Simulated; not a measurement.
# The cluster Na2S2−: removing an electron

What does removing an electron cost or gain for the cluster Na2S2−? Each charged state is run at several levels.

Computed with an electronic-structure code, Gaussian basis. Level: as each input shows.

Levels to be run: charge 0 singlet, at the geometry of the doublet (PBE0-D4/def2-TZVPD, PBE-D4/def2-TZVPD, r2SCAN-D4/def2-TZVPD, BLYP-D4/def2-TZVPD, B97M-V/def2-TZVPD, BHLYP-D4/def2-TZVPD, CAM-B3LYP-D4/def2-TZVPD, HSE06-D4/def2-TZVPD, LC-ωPBE(0.10)/def2-TZVPD, LC-ωPBE(0.15)/def2-TZVPD, LC-ωPBE(0.20)/def2-TZVPD, LC-ωPBE(0.30)/def2-TZVPD); the starting doublet's energies come from earlier runs.

## Step 1: The relaxed structure

The geometry is that of the doublet, from an earlier relaxation (r2SCAN-D4/def2-TZVPD). At that level it is the lowest of the isomers that a small search found.

4 atoms, charge -1, spin multiplicity 2.

Atoms are counted from 1 here; the program's logs count them from 0.

Bond lengths: Na1–S3 2.610 Å, Na1–S4 2.610 Å, Na2–S3 2.610 Å, Na2–S4 2.609 Å. Angles: S3–Na1–S4 109.7°, S3–Na2–S4 109.7°, Na1–S3–Na2 69.5°, Na1–S4–Na2 69.5°.

Geometry (Å):

```xyz
4
charge -1, multiplicity 2
Na    0.62115    1.29980    0.38691
Na   -0.56989   -1.24693   -0.58646
S     1.86061   -0.99594    0.33034
S    -1.91188    0.94306   -0.13078
```

The ion is computed in the gas phase, without counter-ions or solvent.

## Step 2: Charge 0 singlet at the fixed geometry, first pass, PBE0-D4/def2-SVP

File in.yaml:

```yaml
crystal:
  periodic: [false, false, false]
  atoms:
    - {symbol: Na, position_ang: [0.621154, 1.299795, 0.386913]}
    - {symbol: Na, position_ang: [-0.569891, -1.246931, -0.586463]}
    - {symbol: S, position_ang: [1.860607, -0.995935, 0.330341]}
    - {symbol: S, position_ang: [-1.911879, 0.943061, -0.130782]}
basis:
  gaussian: {orbitals: def2-SVP}
hamiltonian: {xc: pbe0, dispersion: d4}
output: {orbitals: {seedname: orbitals}}
```

Run with:

```sh
> dft run in.yaml --threads 2 --pin off --events-out ev --progress --plain --max-ram 4352MiB
```

Output:

```text
Functional definition: PBE0
  name "PBE0"
  cite "Adamo & Barone, J. Chem. Phys. 110, 6158 (1999) doi:10.1063/1.478522"
  cite "Perdew, Burke & Ernzerhof, Phys. Rev. Lett. 77, 3865 (1996) doi:10.1103/PhysRevLett.77.3865"
  parent pbe
  parameter a = 0.25
  parameter kappa = 0.804
  parameter beta = 0.06672455060314922
  exchange = (1 - a)*pbe_x(kappa = kappa, mu = beta*pi^2/3) + a*exact_x
  correlation = pbe_c(beta = beta)
586 factors; integrals over basis functions are off by at most 3.5e-4 eV
mean field evaluation 1: about -30478.4735 eV, gradient 1.9e1 eV
mean field evaluation 2: about -30478.7449 eV, gradient 1.8e1 eV
mean field evaluation 4: about -30479.5477 eV, gradient 7.2e0 eV
mean field evaluation 8: about -30479.8308 eV, gradient 1.3e-1 eV
mean field evaluation 16: about -30479.8331 eV, gradient 1.8e-3 eV
mean field evaluation 32: about -30479.8261 eV, gradient 1.3e0 eV
mean field -30479.83306887 eV, -1120.1132053080 hartree, gradient 2.9e-6 eV, S^2 0.000000; 7 other end points of the search recorded, 0 dependent functions left out
reference -30479.83310995 eV, -1120.1132068178 hartree; 27, 27 occupied and 39, 39 virtual orbitals, 586 factors
Total energy: -30479.91778593 eV, -1120.1163186027 hartree
```

Run time: 2.5 s. Hardware: 2 threads of Arm Neoverse V2, shared host.

From the report: HOMO -6.12 eV, LUMO -5.02 eV.

## Step 3: Charge 0 singlet at the fixed geometry, PBE0-D4/def2-TZVPD

start.molden holds the orbitals of an earlier run on this state, given as this run's starting guess.

in.yaml: that of step 2 with these lines changed.

```diff
@@ -8,4 +8,5 @@
 basis:
-  gaussian: {orbitals: def2-SVP}
+  gaussian: {orbitals: def2-TZVPD, initial_orbitals: start.molden}
 hamiltonian: {xc: pbe0, dispersion: d4}
+scf: {omitted_lower_state_checks: [starts]}
 output: {orbitals: {seedname: orbitals}}
```

Same command.

Output:

```text
Functional definition: PBE0
  name "PBE0"
  cite "Adamo & Barone, J. Chem. Phys. 110, 6158 (1999) doi:10.1063/1.478522"
  cite "Perdew, Burke & Ernzerhof, Phys. Rev. Lett. 77, 3865 (1996) doi:10.1103/PhysRevLett.77.3865"
  parent pbe
  parameter a = 0.25
  parameter kappa = 0.804
  parameter beta = 0.06672455060314922
  exchange = (1 - a)*pbe_x(kappa = kappa, mu = beta*pi^2/3) + a*exact_x
  correlation = pbe_c(beta = beta)
these checks for a lower state are left out or cut short: starts
1290 factors; their error is unknown
mean field evaluation 1: about -30488.3559 eV, gradient 1.3e2 eV
mean field evaluation 2: about -30490.1537 eV, gradient 2.9e0 eV
mean field evaluation 4: about -30490.3274 eV, gradient 1.3e-1 eV
mean field evaluation 8: about -30490.3278 eV, gradient 5.1e-5 eV
mean field -30490.32778537 eV, -1120.4988790259 hartree, gradient 1.1e-5 eV, S^2 0.000000; 0 other end points of the search recorded, 0 dependent functions left out
reference -30490.32782905 eV, -1120.4988806309 hartree; 27, 27 occupied and 135, 135 virtual orbitals, 1290 factors
Total energy: -30490.41250503 eV, -1120.5019924159 hartree
Checks for a lower state left out: starts
```

Run time: 7.5 s. Hardware: 2 threads of Arm Neoverse V2, shared host.

Report: HOMO -6.26 eV, LUMO -5.19 eV.

## Step 4: Charge 0 singlet at the fixed geometry, PBE-D4/def2-TZVPD

in.yaml: that of step 3 with these lines changed.

```diff
@@ -9,3 +9,3 @@
   gaussian: {orbitals: def2-TZVPD, initial_orbitals: start.molden}
-hamiltonian: {xc: pbe0, dispersion: d4}
+hamiltonian: {xc: pbe, dispersion: d4}
 scf: {omitted_lower_state_checks: [starts]}
```

Launched as before.

Output:

```text
Functional definition: PBE
  name "PBE"
  cite "Perdew, Burke & Ernzerhof, Phys. Rev. Lett. 77, 3865 (1996) doi:10.1103/PhysRevLett.77.3865"
  parent pbe
  parameter kappa = 0.804
  parameter beta = 0.06672455060314922
  exchange = pbe_x(kappa = kappa, mu = beta*pi^2/3)
  correlation = pbe_c(beta = beta)
these checks for a lower state are left out or cut short: starts
1222 factors; their error is unknown
mean field evaluation 1: about -30488.4274 eV, gradient 1.1e1 eV
mean field evaluation 2: about -30488.5126 eV, gradient 1.6e-1 eV
mean field evaluation 4: about -30488.4959 eV, gradient 5.6e-2 eV
mean field evaluation 8: about -30488.4959 eV, gradient 2.4e-5 eV
mean field -30488.49590123 eV, -1120.4315585255 hartree, gradient 2.4e-5 eV, S^2 0.000000; 0 other end points of the search recorded, 0 dependent functions left out
reference -30488.49596011 eV, -1120.4315606893 hartree; 27, 27 occupied and 135, 135 virtual orbitals, 1222 factors
Total energy: -30488.59332201 eV, -1120.4351386731 hartree
Checks for a lower state left out: starts
```

Run time: 3.3 s. Hardware: 2 threads of Arm Neoverse V2, shared host.

From the report: HOMO -5.24 eV, LUMO -5.64 eV. Doubts: an empty level lies below a filled one.

## Step 5: Charge 0 singlet at the fixed geometry, r2SCAN-D4/def2-TZVPD

in.yaml: that of step 4 with these lines changed.

```diff
@@ -9,3 +9,3 @@
   gaussian: {orbitals: def2-TZVPD, initial_orbitals: start.molden}
-hamiltonian: {xc: pbe, dispersion: d4}
+hamiltonian: {xc: r2scan, dispersion: d4}
 scf: {omitted_lower_state_checks: [starts]}
```

Launched as before.

Output:

```text
Functional definition: r2SCAN
  name "r2SCAN"
  cite "Furness, Kaplan, Ning, Perdew & Sun, J. Phys. Chem. Lett. 11, 8208 (2020) doi:10.1021/acs.jpclett.0c02405"
  cite "Furness, Kaplan, Ning, Perdew & Sun, J. Phys. Chem. Lett. 11, 9248 (2020) doi:10.1021/acs.jpclett.0c03077"
  parent r2scan
  parameter k0 = 0.174
  parameter k1 = 0.065
  parameter a1 = 4.9479
  exchange = r2scan_x(k0 = k0, k1 = k1, a1 = a1)
  correlation = r2scan_c
these checks for a lower state are left out or cut short: starts
1222 factors; their error is unknown
mean field evaluation 1: about -30500.7220 eV, gradient 8.3e0 eV
mean field evaluation 2: about -30500.7548 eV, gradient 8.5e-2 eV
mean field evaluation 4: about -30500.7310 eV, gradient 2.8e-2 eV
mean field evaluation 8: about -30500.7310 eV, gradient 6.5e-6 eV
mean field -30500.73100231 eV, -1120.8811901970 hartree, gradient 1.1e-5 eV, S^2 0.000000; 0 other end points of the search recorded, 0 dependent functions left out
reference -30500.73102378 eV, -1120.8811909860 hartree; 27, 27 occupied and 135, 135 virtual orbitals, 1222 factors
Total energy: -30500.75135110 eV, -1120.8819380012 hartree
Checks for a lower state left out: starts
```

It took 7 s on 2 threads of Arm Neoverse V2, shared host.

Report: HOMO -5.44 eV, LUMO -5.75 eV. Doubts: an empty level lies below a filled one.

## Step 6: Charge 0 singlet at the fixed geometry, BLYP-D4/def2-TZVPD

in.yaml: that of step 5 with these lines changed.

```diff
@@ -9,3 +9,3 @@
   gaussian: {orbitals: def2-TZVPD, initial_orbitals: start.molden}
-hamiltonian: {xc: r2scan, dispersion: d4}
+hamiltonian: {xc: {name: BLYP}, dispersion: d4}
 scf: {omitted_lower_state_checks: [starts]}
```

Launched as before.

Output:

```text
Functional definition: BLYP
  name "BLYP"
  cite "Becke, Phys. Rev. A 38, 3098 (1988) doi:10.1103/PhysRevA.38.3098"
  cite "Lee, Yang & Parr, Phys. Rev. B 37, 785 (1988) doi:10.1103/PhysRevB.37.785"
  parameter beta = 0.0042
  parameter a = 0.04918
  parameter b = 0.132
  parameter c = 0.2533
  parameter d = 0.349
  exchange = b88_x(beta = beta)
  correlation = lyp_c(a = a, b = b, c = c, d = d)
these checks for a lower state are left out or cut short: starts
1222 factors; their error is unknown
mean field evaluation 1: about -30504.2722 eV, gradient 1.4e1 eV
mean field evaluation 2: about -30504.4269 eV, gradient 2.4e-1 eV
mean field evaluation 4: about -30504.4122 eV, gradient 6.4e-2 eV
mean field evaluation 8: about -30504.4122 eV, gradient 1.3e-5 eV
mean field -30504.41217379 eV, -1121.0164707534 hartree, gradient 1.3e-5 eV, S^2 0.000000; 0 other end points of the search recorded, 0 dependent functions left out
reference -30504.41252176 eV, -1121.0164835411 hartree; 27, 27 occupied and 135, 135 virtual orbitals, 1222 factors
Total energy: -30504.60922514 eV, -1121.0237122573 hartree
Checks for a lower state left out: starts
```

Wall time 3.3 s (2 threads of Arm Neoverse V2, shared host).

Report: HOMO -5.09 eV, LUMO -5.47 eV. Doubts: an empty level lies below a filled one.

## Step 7: Charge 0 singlet at the fixed geometry, B97M-V/def2-TZVPD

in.yaml: that of step 6 with these lines changed.

```diff
@@ -9,3 +9,3 @@
   gaussian: {orbitals: def2-TZVPD, initial_orbitals: start.molden}
-hamiltonian: {xc: {name: BLYP}, dispersion: d4}
+hamiltonian: {xc: {name: B97M-V}}
 scf: {omitted_lower_state_checks: [starts]}
```

Same command.

Output:

```text
Functional definition: B97M-V
  name "B97M-V"
  cite "Mardirossian & Head-Gordon, J. Chem. Phys. 142, 074111 (2015) doi:10.1063/1.4907719"
  cite "Becke, J. Chem. Phys. 107, 8554 (1997) doi:10.1063/1.475007"
  cite "Vydrov & Van Voorhis, J. Chem. Phys. 133, 244103 (2010) doi:10.1063/1.3521275"
  # Of w^i u^j: cxij and so on, Table III.
  parameter cx00 = 1.000
  parameter cx01 = 1.308
  parameter cx02 = 1.901
  parameter cx10 = 0.416
  parameter cx11 = 3.070
  parameter css00 = 1.000
  parameter css02 = -1.855
  parameter css10 = -5.668
  parameter css32 = -20.497
  parameter css42 = -20.364
  parameter cos00 = 1.000
  parameter cos01 = 1.573
  parameter cos03 = -6.298
  parameter cos10 = 2.535
  parameter cos32 = -6.427
  parameter b = 6.0
  parameter c = 0.01
  gx(w, u) = cx00 + cx01*u + cx02*u^2 + (cx10 + cx11*u)*w
  gss(w, u) = css00 + css02*u^2 + css10*w + (css32*w^3 + css42*w^4)*u^2
  gos(w, u) = cos00 + cos01*u + cos03*u^3 + cos10*w + cos32*w^3*u^2
  exchange = spin_sum(e_x_unif_s*gx(b97_w, b97_u_x))
  correlation = spin_sum(e_c_pw_mod_same_spin*gss(b97_w, b97_u_same))
      + integral(e_c_pw_mod_opposite_spin*gos(b97_w_opposite, b97_u_opposite)) + vv10(b, c)
these checks for a lower state are left out or cut short: starts
1222 factors; their error is unknown
mean field evaluation 1: about -30496.0753 eV, gradient 1.8e1 eV
mean field evaluation 2: about -30496.2106 eV, gradient 1.8e-1 eV
mean field evaluation 4: about -30496.1920 eV, gradient 8.3e-2 eV
mean field evaluation 8: about -30496.1920 eV, gradient 2.3e-5 eV
mean field evaluation 16: about -30496.1920 eV, gradient 1.2e-4 eV
mean field -30496.19199872 eV, -1120.7143848917 hartree, gradient 1.1e-5 eV, S^2 0.000000; 0 other end points of the search recorded, 0 dependent functions left out
reference -30496.19208162 eV, -1120.7143879382 hartree; 27, 27 occupied and 135, 135 virtual orbitals, 1222 factors
Total energy: -30496.19208162 eV, -1120.7143879382 hartree
Checks for a lower state left out: starts
```

Wall time 16 s (2 threads of Arm Neoverse V2, shared host).

Report: HOMO -5.54 eV, LUMO -5.63 eV. Doubts: an empty level lies below a filled one.

## Step 8: Charge 0 singlet at the fixed geometry, BHLYP-D4/def2-TZVPD

in.yaml: that of step 7 with these lines changed.

```diff
@@ -9,3 +9,3 @@
   gaussian: {orbitals: def2-TZVPD, initial_orbitals: start.molden}
-hamiltonian: {xc: {name: B97M-V}}
+hamiltonian: {xc: {name: BHLYP}, dispersion: d4}
 scf: {omitted_lower_state_checks: [starts]}
```

Launched as before.

Output:

```text
Functional definition: BHLYP
  name "BHLYP"
  cite "Becke, J. Chem. Phys. 98, 1372 (1993) doi:10.1063/1.464304"
  cite "Becke, Phys. Rev. A 38, 3098 (1988) doi:10.1103/PhysRevA.38.3098"
  cite "Lee, Yang & Parr, Phys. Rev. B 37, 785 (1988) doi:10.1103/PhysRevB.37.785"
  parameter a = 0.5
  exchange = (1 - a)*b88_x + a*exact_x
  correlation = lyp_c
these checks for a lower state are left out or cut short: starts
1374 factors; their error is unknown
mean field evaluation 1: about -30502.2614 eV, gradient 9.8e0 eV
mean field evaluation 2: about -30502.3193 eV, gradient 1.3e-1 eV
mean field evaluation 4: about -30502.5603 eV, gradient 1.2e-1 eV
mean field evaluation 8: about -30502.5604 eV, gradient 1.4e-5 eV
mean field -30502.56036549 eV, -1120.9484180539 hartree, gradient 4.7e-6 eV, S^2 0.000000; 0 other end points of the search recorded, 0 dependent functions left out
reference -30502.56054092 eV, -1120.9484245008 hartree; 27, 27 occupied and 135, 135 virtual orbitals, 1374 factors
Total energy: -30502.73782496 eV, -1120.9549395688 hartree
Checks for a lower state left out: starts
```

It took 9 s on 2 threads of Arm Neoverse V2, shared host; peak memory 0.55 GiB.

HOMO -6.62 eV, LUMO -4.55 eV.

(Part 1 of 2 ends here.)
